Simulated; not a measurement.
In DFT-PBE with PAW potentials, TiAl in the L1₀ or tetragonal B2 structure (P4/mmm) relaxes to a = 2.822 Å, c = 4.077 Å. Al has 12 nearest neighbours from 2.82 Å (cuboctahedral); Ti has 12 nearest neighbours from 2.82 Å (cuboctahedral). Its formation energy from the elements is -0.40 eV/atom, with no fitted shifts.

Electronic character: metallic (no gap).

An equation-of-state fit gives a bulk modulus of 1130 kbar. The relaxed-ion elastic constants in GPa are C11 = 196, C12 = 59.7, C13 = 84.9, C33 = 169, C44 = 111, C66 = 39.9. The elastic constants imply a Debye temperature near 551 K. The phonon dispersion is stable (no imaginary branch). The highest mode at Γ lies at 301 cm⁻¹. Bader charges are Al -0.68, Ti +0.68 e.

Measured, for comparison: c (Å) 4.077 [temperature not stated; as given in Rajendra R. Zope, Y. Mishin, Physical review. B, Condensed matter (2003), arXiv:cond-mat/0306298] against 4.077; ΔH_f (eV/atom) -0.38 [temperature not stated; as given in Rajendra R. Zope, Y. Mishin, Physical review. B, Condensed matter (2003), arXiv:cond-mat/0306298] against -0.40. The calculation is for a static lattice.

The cell was relaxed with PBE under the symmetry of its start. No spin polarisation was allowed. As this level gives no gap, shear constants depend on the k-mesh and smearing (Fermi–Dirac, 0.1 eV here). As this level gives no gap, phonon frequencies hold no LO–TO term and depend on the k-mesh and smearing (Fermi–Dirac, 0.1 eV here). Axis ratios of metals converge slowly with the k-mesh, so a and c are less sure than the volume. The references are the lowest solids computed at this level, not always the standard phases.

Potentials: the later of the program's two PAW sets.
